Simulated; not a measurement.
# Si₂F (quartet): SPW92, PBE, r2SCAN, PBE0, B3LYP over vertical spin and charge gaps and displaced geometries, cc-pVDZ

How well do these functionals follow the top wave-function level for Si₂F (quartet) over vertical spin and charge gaps and displaced geometries?

The runs use an electronic-structure code, Gaussian basis; cc-pVDZ, all electrons in the functionals.

The runs, in order: SPW92, PBE, r2SCAN, PBE0, B3LYP, at charge 0, quartet; charge 0, doublet; charge 0, sextet; charge 1, triplet; charge 1, quintet; displaced geometry v1; displaced geometry v2 (not every functional at every point).

31 further runs of the same task are left out: 10 for a known fault of the program, 10 that didn't finish, 11 set aside as unsound or not needed.

### Step 1. What is computed

The geometry is a PBE0/def2-TZVP stationary point (not a proven minimum).

3 atoms, charge 0, spin multiplicity 4.

Atoms are counted from 1 here; the program's logs count them from 0.

Bond lengths: F1–Si2 1.608 Å, Si2–Si3 2.332 Å. Angles: F1–Si2–Si3 112.2°.

As a file:

```xyz
3
FSi2
F     0.00000   -0.60620    1.62119
Si    0.00000    0.59449    0.55088
Si    0.00000   -0.18443   -1.64753
```

No dispersion term is added. B3LYP takes the VWN-RPA correlation.

The geometry shown and the zero of energy belong to the point charge 0, quartet. The yardstick, UCCSDT(Q), and other wave-function levels (R restricted, U unrestricted, valence and pair active spaces) come from earlier runs.

### Step 2. SPW92, charge 0, quartet

in.yaml

```yaml
crystal:
  periodic: [false, false, false]
  atoms:
    - {symbol: F, position_ang: [0.000000, -0.606197, 1.621189]}
    - {symbol: Si, position_ang: [0.000000, 0.594494, 0.550881]}
    - {symbol: Si, position_ang: [0.000000, -0.184433, -1.647532]}
basis:
  gaussian: {orbitals: cc-pVDZ}
magnetization: {spin_polarized: true, initial_magnetization: 3}
hamiltonian: {xc: {name: SPW92}}
```

Started as:

```bash
> dft run in.yaml --threads 1 --pin off --events-out ev --progress --plain --max-ram 2393MiB
```

The program printed, cut to the lines that bear on the results:

```text
Functional definition: SPW92
  name "SPW92"
  cite "Dirac, Proc. Camb. Phil. Soc. 26, 376 (1930) doi:10.1017/S0305004100016108"
  cite "Slater, Phys. Rev. 81, 385 (1951) doi:10.1103/PhysRev.81.385"
  cite "Perdew & Wang, Phys. Rev. B 45, 13244 (1992) doi:10.1103/PhysRevB.45.13244"
[...]
612 factors; their error is unknown
[...]
mean field -18389.52094235 eV, -675.8024297665 hartree, gradient 2.0e-5 eV, S^2 3.751064; 3 other end points of the search recorded, 0 dependent functions left out
reference -18389.52096835 eV, -675.8024307218 hartree; 20, 17 occupied and 30, 33 virtual orbitals, 612 factors
Total energy: -18389.52096835 eV, -675.8024307218 hartree
```

Run time: 1.7 s. Hardware: 1 thread of AMD EPYC, shared host.

From the report: ⟨S²⟩ of the determinant 3.751 (pure quartet: 3.75).

### Step 3. SPW92, charge 0, doublet

Edit in.yaml of step 2 so:

```diff
@@ -8,3 +8,3 @@
   gaussian: {orbitals: cc-pVDZ}
-magnetization: {spin_polarized: true, initial_magnetization: 3}
+magnetization: {spin_polarized: true, initial_magnetization: 1}
 hamiltonian: {xc: {name: SPW92}}
```

Same command.

The program printed, cut to the lines that bear on the results:

```text
Functional definition: SPW92
  name "SPW92"
  cite "Dirac, Proc. Camb. Phil. Soc. 26, 376 (1930) doi:10.1017/S0305004100016108"
  cite "Slater, Phys. Rev. 81, 385 (1951) doi:10.1103/PhysRev.81.385"
  cite "Perdew & Wang, Phys. Rev. B 45, 13244 (1992) doi:10.1103/PhysRevB.45.13244"
[...]
612 factors; their error is unknown
[...]
mean field -18389.45472531 eV, -675.7999963349 hartree, gradient 9.1e-6 eV, S^2 1.276349; 15 other end points of the search recorded, 0 dependent functions left out
reference -18389.45475099 eV, -675.7999972787 hartree; 19, 18 occupied and 31, 32 virtual orbitals, 612 factors
Total energy: -18389.45475099 eV, -675.7999972787 hartree
```

It took 9.5 s on 1 thread of AMD EPYC, shared host.

From the report: ⟨S²⟩ of the determinant 1.276 (pure doublet: 0.75). The determinant is far from a pure spin state, so its energy mixes those of several spin states (harmless only where they are near-degenerate, as at dissociation).

From charge 0, quartet: +1.5 kcal/mol.

### Step 4. SPW92, displaced geometry v1

in.yaml

```yaml
crystal:
  periodic: [false, false, false]
  atoms:
    - {symbol: F, position_ang: [-0.017298, -0.616294, 1.645445]}
    - {symbol: Si, position_ang: [-0.018131, 0.568254, 0.563984]}
    - {symbol: Si, position_ang: [0.029833, -0.151363, -1.677043]}
basis:
  gaussian: {orbitals: cc-pVDZ}
magnetization: {spin_polarized: true, initial_magnetization: 3}
hamiltonian: {xc: {name: SPW92}}
```

Same command.

The program printed, cut to the lines that bear on the results:

```text
Functional definition: SPW92
  name "SPW92"
  cite "Dirac, Proc. Camb. Phil. Soc. 26, 376 (1930) doi:10.1017/S0305004100016108"
  cite "Slater, Phys. Rev. 81, 385 (1951) doi:10.1103/PhysRev.81.385"
  cite "Perdew & Wang, Phys. Rev. B 45, 13244 (1992) doi:10.1103/PhysRevB.45.13244"
[...]
612 factors; their error is unknown
[...]
mean field -18389.50859199 eV, -675.8019758992 hartree, gradient 1.7e-5 eV, S^2 3.751084; 3 other end points of the search recorded, 0 dependent functions left out
reference -18389.50861808 eV, -675.8019768576 hartree; 20, 17 occupied and 30, 33 virtual orbitals, 612 factors
Total energy: -18389.50861808 eV, -675.8019768576 hartree
```

It took 1.7 s on 1 thread of AMD EPYC, shared host.

From the report: ⟨S²⟩ of the determinant 3.751 (pure quartet: 3.75).

From charge 0, quartet: +0.3 kcal/mol.

### Step 5. PBE, charge 0, quartet

in.yaml

```yaml
crystal:
  periodic: [false, false, false]
  atoms:
    - {symbol: F, position_ang: [0.000000, -0.606197, 1.621189]}
    - {symbol: Si, position_ang: [0.000000, 0.594494, 0.550881]}
    - {symbol: Si, position_ang: [0.000000, -0.184433, -1.647532]}
basis:
  gaussian: {orbitals: cc-pVDZ}
magnetization: {spin_polarized: true, initial_magnetization: 3}
hamiltonian: {xc: {name: PBE}}
output: {orbitals: {seedname: orbitals}}
```

The command is unchanged.

The program printed, cut to the lines that bear on the results:

```text
Functional definition: PBE
  name "PBE"
  cite "Perdew, Burke & Ernzerhof, Phys. Rev. Lett. 77, 3865 (1996) doi:10.1103/PhysRevLett.77.3865"
  parent pbe
[...]
612 factors; their error is unknown
[...]
mean field -18459.34632572 eV, -678.3684652760 hartree, gradient 4.7e-5 eV, S^2 3.752237; 3 other end points of the search recorded, 0 dependent functions left out
reference -18459.34635740 eV, -678.3684664402 hartree; 20, 17 occupied and 30, 33 virtual orbitals, 612 factors
Total energy: -18459.34635740 eV, -678.3684664402 hartree
```

Run time: 2.6 s. Hardware: 1 thread of AMD EPYC, shared host.

From the report: ⟨S²⟩ of the determinant 3.752 (pure quartet: 3.75).

### Step 6. PBE, charge 0, doublet

Edit in.yaml of step 5 so:

```diff
@@ -8,3 +8,3 @@
   gaussian: {orbitals: cc-pVDZ}
-magnetization: {spin_polarized: true, initial_magnetization: 3}
+magnetization: {spin_polarized: true, initial_magnetization: 1}
 hamiltonian: {xc: {name: PBE}}
```

The command is unchanged.

The program printed, cut to the lines that bear on the results:

```text
Functional definition: PBE
  name "PBE"
  cite "Perdew, Burke & Ernzerhof, Phys. Rev. Lett. 77, 3865 (1996) doi:10.1103/PhysRevLett.77.3865"
  parent pbe
[...]
612 factors; their error is unknown
[...]
mean field -18459.29131222 eV, -678.3664435672 hartree, gradient 3.3e-6 eV, S^2 1.448690; 15 other end points of the search recorded, 0 dependent functions left out
reference -18459.29134189 eV, -678.3664446572 hartree; 19, 18 occupied and 31, 32 virtual orbitals, 612 factors
Total energy: -18459.29134189 eV, -678.3664446572 hartree
```

It took 19 s on 1 thread of AMD EPYC, shared host.

From the report: ⟨S²⟩ of the determinant 1.449 (pure doublet: 0.75). The determinant is far from a pure spin state, so its energy mixes those of several spin states (harmless only where they are near-degenerate, as at dissociation).

From charge 0, quartet: +1.3 kcal/mol.

### Step 7. PBE, charge 0, sextet

Edit in.yaml of step 6 so:

```diff
@@ -8,3 +8,3 @@
   gaussian: {orbitals: cc-pVDZ}
-magnetization: {spin_polarized: true, initial_magnetization: 1}
+magnetization: {spin_polarized: true, initial_magnetization: 5}
 hamiltonian: {xc: {name: PBE}}
```

The command is unchanged.

The program printed, cut to the lines that bear on the results:

```text
Functional definition: PBE
  name "PBE"
  cite "Perdew, Burke & Ernzerhof, Phys. Rev. Lett. 77, 3865 (1996) doi:10.1103/PhysRevLett.77.3865"
  parent pbe
[...]
612 factors; their error is unknown
[...]
mean field -18455.46331953 eV, -678.2257674305 hartree, gradient 7.3e-5 eV, S^2 8.751513; 0 other end points of the search recorded, 0 dependent functions left out
reference -18455.46335015 eV, -678.2257685555 hartree; 21, 16 occupied and 29, 34 virtual orbitals, 612 factors
Total energy: -18455.46335015 eV, -678.2257685555 hartree
```

Run time: 1.3 s. Hardware: 1 thread of AMD EPYC, shared host.

From the report: ⟨S²⟩ of the determinant 8.752 (pure sextet: 8.75).

From charge 0, quartet: +89.5 kcal/mol.

### Step 8. PBE, charge 1, triplet

Edit in.yaml of step 7 so:

```diff
@@ -8,3 +8,4 @@
   gaussian: {orbitals: cc-pVDZ}
-magnetization: {spin_polarized: true, initial_magnetization: 5}
+total_charge: 1
+magnetization: {spin_polarized: true, initial_magnetization: 2}
 hamiltonian: {xc: {name: PBE}}
```

Same command.

The program printed, cut to the lines that bear on the results:

```text
Functional definition: PBE
  name "PBE"
  cite "Perdew, Burke & Ernzerhof, Phys. Rev. Lett. 77, 3865 (1996) doi:10.1103/PhysRevLett.77.3865"
  parent pbe
[...]
612 factors; their error is unknown
[...]
mean field -18451.56287234 eV, -678.0824286400 hartree, gradient 2.5e-5 eV, S^2 2.011472; 6 other end points of the search recorded, 0 dependent functions left out
reference -18451.56290234 eV, -678.0824297424 hartree; 19, 17 occupied and 31, 33 virtual orbitals, 612 factors
Total energy: -18451.56290234 eV, -678.0824297424 hartree
```

Run time: 4.8 s. Hardware: 1 thread of AMD EPYC, shared host.

From the report: ⟨S²⟩ of the determinant 2.011 (pure triplet: 2.00).

From charge 0, quartet: +179.5 kcal/mol.

### Step 9. PBE, charge 1, quintet

Edit in.yaml of step 8 so:

```diff
@@ -9,3 +9,3 @@
 total_charge: 1
-magnetization: {spin_polarized: true, initial_magnetization: 2}
+magnetization: {spin_polarized: true, initial_magnetization: 4}
 hamiltonian: {xc: {name: PBE}}
```

Launched as before.

The program printed, cut to the lines that bear on the results:

```text
Functional definition: PBE
  name "PBE"
  cite "Perdew, Burke & Ernzerhof, Phys. Rev. Lett. 77, 3865 (1996) doi:10.1103/PhysRevLett.77.3865"
  parent pbe
[...]
612 factors; their error is unknown
[...]
mean field -18448.94477422 eV, -677.9862153087 hartree, gradient 3.7e-5 eV, S^2 6.001646; 3 other end points of the search recorded, 0 dependent functions left out
reference -18448.94480697 eV, -677.9862165123 hartree; 20, 16 occupied and 30, 34 virtual orbitals, 612 factors
Total energy: -18448.94480697 eV, -677.9862165123 hartree
```

It took 3 s on 1 thread of AMD EPYC, shared host.

From the report: ⟨S²⟩ of the determinant 6.002 (pure quintet: 6.00).

From charge 0, quartet: +239.9 kcal/mol.

### Step 10. PBE, displaced geometry v1

in.yaml

```yaml
crystal:
  periodic: [false, false, false]
  atoms:
    - {symbol: F, position_ang: [-0.017298, -0.616294, 1.645445]}
    - {symbol: Si, position_ang: [-0.018131, 0.568254, 0.563984]}
    - {symbol: Si, position_ang: [0.029833, -0.151363, -1.677043]}
basis:
  gaussian: {orbitals: cc-pVDZ}
magnetization: {spin_polarized: true, initial_magnetization: 3}
hamiltonian: {xc: {name: PBE}}
output: {orbitals: {seedname: orbitals}}
```

Launched as before.

The program printed, cut to the lines that bear on the results:

```text
Functional definition: PBE
  name "PBE"
  cite "Perdew, Burke & Ernzerhof, Phys. Rev. Lett. 77, 3865 (1996) doi:10.1103/PhysRevLett.77.3865"
  parent pbe
[...]
612 factors; their error is unknown
[...]
mean field -18459.33797636 eV, -678.3681584426 hartree, gradient 4.4e-5 eV, S^2 3.752276; 3 other end points of the search recorded, 0 dependent functions left out
reference -18459.33800817 eV, -678.3681596116 hartree; 20, 17 occupied and 30, 33 virtual orbitals, 612 factors
Total energy: -18459.33800817 eV, -678.3681596116 hartree
```

Wall time 2.9 s (1 thread of AMD EPYC, shared host).

From the report: ⟨S²⟩ of the determinant 3.752 (pure quartet: 3.75).

From charge 0, quartet: +0.2 kcal/mol.

### Step 11. PBE, displaced geometry v2

in.yaml

```yaml
crystal:
  periodic: [false, false, false]
  atoms:
    - {symbol: F, position_ang: [0.094576, -0.600340, 1.615582]}
    - {symbol: Si, position_ang: [-0.070298, 0.608725, 0.556867]}
    - {symbol: Si, position_ang: [0.006322, -0.202626, -1.649726]}
basis:
  gaussian: {orbitals: cc-pVDZ}
magnetization: {spin_polarized: true, initial_magnetization: 3}
hamiltonian: {xc: {name: PBE}}
output: {orbitals: {seedname: orbitals}}
```

Same command.

The program printed, cut to the lines that bear on the results:

```text
Functional definition: PBE
  name "PBE"
  cite "Perdew, Burke & Ernzerhof, Phys. Rev. Lett. 77, 3865 (1996) doi:10.1103/PhysRevLett.77.3865"
  parent pbe
[...]
612 factors; their error is unknown
[...]
mean field -18459.36675747 eV, -678.3692161287 hartree, gradient 5.2e-5 eV, S^2 3.752254; 3 other end points of the search recorded, 0 dependent functions left out
reference -18459.36678908 eV, -678.3692172907 hartree; 20, 17 occupied and 30, 33 virtual orbitals, 612 factors
Total energy: -18459.36678908 eV, -678.3692172907 hartree
```

Wall time 3.5 s (1 thread of AMD EPYC, shared host).

From the report: ⟨S²⟩ of the determinant 3.752 (pure quartet: 3.75).

From charge 0, quartet: -0.5 kcal/mol.

### Step 12. r2SCAN, charge 0, quartet

in.yaml

```yaml
crystal:
  periodic: [false, false, false]
  atoms:
    - {symbol: F, position_ang: [0.000000, -0.606197, 1.621189]}
    - {symbol: Si, position_ang: [0.000000, 0.594494, 0.550881]}
    - {symbol: Si, position_ang: [0.000000, -0.184433, -1.647532]}
basis:
  gaussian: {orbitals: cc-pVDZ}
magnetization: {spin_polarized: true, initial_magnetization: 3}
hamiltonian: {xc: {name: r2SCAN}}
output: {forces: true}
```

Launched as before.

The program printed:

```text
Functional definition: r2SCAN
  name "r2SCAN"
  cite "Furness, Kaplan, Ning, Perdew & Sun, J. Phys. Chem. Lett. 11, 8208 (2020) doi:10.1021/acs.jpclett.0c02405"
  cite "Furness, Kaplan, Ning, Perdew & Sun, J. Phys. Chem. Lett. 11, 9248 (2020) doi:10.1021/acs.jpclett.0c03077"
  parent r2scan
  parameter k0 = 0.174
  parameter k1 = 0.065
  parameter a1 = 4.9479
  exchange = r2scan_x(k0 = k0, k1 = k1, a1 = a1)
  correlation = r2scan_c
612 factors; their error is unknown
mean field evaluation 1: about -18465.9500 eV, gradient 1.9e1 eV
mean field evaluation 2: about -18459.3352 eV, gradient 4.9e1 eV
mean field evaluation 4: about -18467.1069 eV, gradient 3.3e0 eV
mean field evaluation 8: about -18467.2183 eV, gradient 8.5e-2 eV
mean field evaluation 16: about -18467.2183 eV, gradient 7.9e-5 eV
mean field -18467.21832737 eV, -678.6577560005 hartree, gradient 7.9e-5 eV, S^2 3.755290; 0 other end points of the search recorded, 0 dependent functions left out
the calculation of the forces begins
reference -18467.21833741 eV, -678.6577563697 hartree; 20, 17 occupied and 30, 33 virtual orbitals, 612 factors
Total energy: -18467.21833741 eV, -678.6577563697 hartree
Atom 0 at     0.000000    -0.606197     1.621189 Å, force    -0.000000    -1.353917     1.167000 eV/Å
Atom 1 at     0.000000     0.594494     0.550881 Å, force     0.000000     1.436452    -0.995556 eV/Å
Atom 2 at     0.000000    -0.184433    -1.647532 Å, force    -0.000000    -0.082535    -0.171445 eV/Å
Dipole moment:    -0.000000     0.196925     0.015006 e Å
```

Run time: 3.9 s. Hardware: 1 thread of AMD EPYC, shared host.

From the report: ⟨S²⟩ of the determinant 3.755 (pure quartet: 3.75).

### Step 13. r2SCAN, charge 0, doublet

Edit in.yaml of step 12 so:

```diff
@@ -8,4 +8,3 @@
   gaussian: {orbitals: cc-pVDZ}
-magnetization: {spin_polarized: true, initial_magnetization: 3}
+magnetization: {spin_polarized: true, initial_magnetization: 1}
 hamiltonian: {xc: {name: r2SCAN}}
-output: {forces: true}
```

Same command.

The program printed, cut to the lines that bear on the results:

```text
Functional definition: r2SCAN
  name "r2SCAN"
  cite "Furness, Kaplan, Ning, Perdew & Sun, J. Phys. Chem. Lett. 11, 8208 (2020) doi:10.1021/acs.jpclett.0c02405"
  cite "Furness, Kaplan, Ning, Perdew & Sun, J. Phys. Chem. Lett. 11, 9248 (2020) doi:10.1021/acs.jpclett.0c03077"
  parent r2scan
[...]
612 factors; their error is unknown
[...]
mean field -18467.18020846 eV, -678.6563551566 hartree, gradient 8.8e-6 eV, S^2 1.557802; 14 other end points of the search recorded, 0 dependent functions left out
reference -18467.18021823 eV, -678.6563555155 hartree; 19, 18 occupied and 31, 32 virtual orbitals, 612 factors
Total energy: -18467.18021823 eV, -678.6563555155 hartree
```

It took 61 s on 1 thread of AMD EPYC, shared host.

From the report: ⟨S²⟩ of the determinant 1.558 (pure doublet: 0.75). The determinant is far from a pure spin state, so its energy mixes those of several spin states (harmless only where they are near-degenerate, as at dissociation).

From charge 0, quartet: +0.9 kcal/mol.

### Step 14. r2SCAN, charge 0, sextet

Edit in.yaml of step 13 so:

```diff
@@ -8,3 +8,4 @@
   gaussian: {orbitals: cc-pVDZ}
-magnetization: {spin_polarized: true, initial_magnetization: 1}
+magnetization: {spin_polarized: true, initial_magnetization: 5}
 hamiltonian: {xc: {name: r2SCAN}}
+output: {forces: true}
```

The command is unchanged.

The program printed:

```text
Functional definition: r2SCAN
  name "r2SCAN"
  cite "Furness, Kaplan, Ning, Perdew & Sun, J. Phys. Chem. Lett. 11, 8208 (2020) doi:10.1021/acs.jpclett.0c02405"
  cite "Furness, Kaplan, Ning, Perdew & Sun, J. Phys. Chem. Lett. 11, 9248 (2020) doi:10.1021/acs.jpclett.0c03077"
  parent r2scan
  parameter k0 = 0.174
  parameter k1 = 0.065
  parameter a1 = 4.9479
  exchange = r2scan_x(k0 = k0, k1 = k1, a1 = a1)
  correlation = r2scan_c
612 factors; their error is unknown
mean field evaluation 1: about -18462.7054 eV, gradient 1.6e1 eV
mean field evaluation 2: about -18460.0630 eV, gradient 3.3e1 eV
mean field evaluation 4: about -18463.7816 eV, gradient 9.3e-1 eV
mean field evaluation 8: about -18463.7943 eV, gradient 5.0e-2 eV
mean field evaluation 16: about -18463.7761 eV, gradient 4.8e-5 eV
mean field -18463.77607066 eV, -678.5312553997 hartree, gradient 4.8e-5 eV, S^2 8.753396; 0 other end points of the search recorded, 0 dependent functions left out
the calculation of the forces begins
reference -18463.77608118 eV, -678.5312557865 hartree; 21, 16 occupied and 29, 34 virtual orbitals, 612 factors
Total energy: -18463.77608118 eV, -678.5312557865 hartree
Atom 0 at     0.000000    -0.606197     1.621189 Å, force    -0.000000    -1.409437     1.378437 eV/Å
Atom 1 at     0.000000     0.594494     0.550881 Å, force    -0.000000     1.412763    -1.180915 eV/Å
Atom 2 at     0.000000    -0.184433    -1.647532 Å, force    -0.000000    -0.003326    -0.197522 eV/Å
Dipole moment:    -0.000000     0.196833    -0.165360 e Å
```

Run time: 4 s. Hardware: 1 thread of AMD EPYC, shared host.

From the report: ⟨S²⟩ of the determinant 8.753 (pure sextet: 8.75).

From charge 0, quartet: +79.4 kcal/mol.

### Step 15. r2SCAN, charge 1, triplet

Edit in.yaml of step 14 so:

```diff
@@ -8,3 +8,4 @@
   gaussian: {orbitals: cc-pVDZ}
-magnetization: {spin_polarized: true, initial_magnetization: 5}
+total_charge: 1
+magnetization: {spin_polarized: true, initial_magnetization: 2}
 hamiltonian: {xc: {name: r2SCAN}}
```

The command is unchanged.

The program printed:

```text
Functional definition: r2SCAN
  name "r2SCAN"
  cite "Furness, Kaplan, Ning, Perdew & Sun, J. Phys. Chem. Lett. 11, 8208 (2020) doi:10.1021/acs.jpclett.0c02405"
  cite "Furness, Kaplan, Ning, Perdew & Sun, J. Phys. Chem. Lett. 11, 9248 (2020) doi:10.1021/acs.jpclett.0c03077"
  parent r2scan
  parameter k0 = 0.174
  parameter k1 = 0.065
  parameter a1 = 4.9479
  exchange = r2scan_x(k0 = k0, k1 = k1, a1 = a1)
  correlation = r2scan_c
612 factors; their error is unknown
mean field evaluation 1: about -18446.0256 eV, gradient 5.8e1 eV
mean field evaluation 2: about -18115.9150 eV, gradient 1.7e2 eV
mean field evaluation 4: about -18455.5893 eV, gradient 1.8e1 eV
mean field evaluation 8: about -18459.2921 eV, gradient 2.5e-1 eV
mean field evaluation 16: about -18459.2767 eV, gradient 2.4e-3 eV
mean field evaluation 32: about -18459.0818 eV, gradient 3.6e0 eV
mean field evaluation 64: about -18458.8923 eV, gradient 1.7e0 eV
mean field -18459.27672892 eV, -678.3659076408 hartree, gradient 1.2e-5 eV, S^2 2.043300; 8 other end points of the search recorded, 0 dependent functions left out
the calculation of the forces begins
reference -18459.27673912 eV, -678.3659080154 hartree; 19, 17 occupied and 31, 33 virtual orbitals, 612 factors
Total energy: -18459.27673912 eV, -678.3659080154 hartree
Atom 0 at     0.000000    -0.606197     1.621189 Å, force    -0.000000    -0.325368     0.484659 eV/Å
Atom 1 at     0.000000     0.594494     0.550881 Å, force     0.000000     0.455080     0.181441 eV/Å
Atom 2 at     0.000000    -0.184433    -1.647532 Å, force    -0.000000    -0.129712    -0.666100 eV/Å
Dipole moment:    -0.000000     0.281610    -0.654079 e Å
```

Run time: 14 s. Hardware: 1 thread of AMD EPYC, shared host.

From the report: ⟨S²⟩ of the determinant 2.043 (pure triplet: 2.00).

From charge 0, quartet: +183.1 kcal/mol.

### Step 16. r2SCAN, charge 1, quintet

Edit in.yaml of step 15 so:

```diff
@@ -9,4 +9,3 @@
 total_charge: 1
-magnetization: {spin_polarized: true, initial_magnetization: 2}
+magnetization: {spin_polarized: true, initial_magnetization: 4}
 hamiltonian: {xc: {name: r2SCAN}}
-output: {forces: true}
```

The command is unchanged.

The program printed, cut to the lines that bear on the results:

```text
Functional definition: r2SCAN
  name "r2SCAN"
  cite "Furness, Kaplan, Ning, Perdew & Sun, J. Phys. Chem. Lett. 11, 8208 (2020) doi:10.1021/acs.jpclett.0c02405"
  cite "Furness, Kaplan, Ning, Perdew & Sun, J. Phys. Chem. Lett. 11, 9248 (2020) doi:10.1021/acs.jpclett.0c03077"
  parent r2scan
[...]
612 factors; their error is unknown
[...]
mean field -18457.01453712 eV, -678.2827736255 hartree, gradient 4.7e-5 eV, S^2 6.003213; 3 other end points of the search recorded, 0 dependent functions left out
reference -18457.01454789 eV, -678.2827740211 hartree; 20, 16 occupied and 30, 34 virtual orbitals, 612 factors
Total energy: -18457.01454789 eV, -678.2827740211 hartree
```

Wall time 8 s (1 thread of AMD EPYC, shared host).

From the report: ⟨S²⟩ of the determinant 6.003 (pure quintet: 6.00).

From charge 0, quartet: +235.3 kcal/mol.

[end of part 1 of 3]
